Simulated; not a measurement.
For cubic perovskite BaSnO3, PBEsol+SOC (PAW) gives:

- equilibrium lattice constant a: 4.122 Å
- bulk modulus: 151 GPa
- band gap at the measured cell: 0.91 eV

What does r²SCAN+SOC (plane waves, PAW) give for the same quantities?


- lattice constant a: 4.131 Å (goes up by 0.2 %)
- bulk modulus: 158 GPa (grows by 4.6 %)
- band gap at the measured cell: 1.71 eV (goes up by 0.80 eV)

For comparison: lattice constant a 4.116 Å (measured, temperature not stated, no zero-point or thermal correction; as tabulated in Lee et al. (2017), arXiv:1707.09778); band gap 2.95 eV (measured, temperature not stated, no zero-point or thermal correction, indirect, from the absorption edge of a single crystal; as tabulated in Kim et al. (2012), arXiv:1207.0764).

Changes are worked out from the printed values.

Unless a cell is named, each level is at its own relaxed cell (PBEsol+SOC 14.01, r²SCAN+SOC 14.10 Å³/atom).

Density-functional gaps are differences of (generalised) Kohn–Sham levels.

The program's density-functional and Hartree–Fock values are scalar-relativistic unless marked +SOC, with PAW data made under PBE.
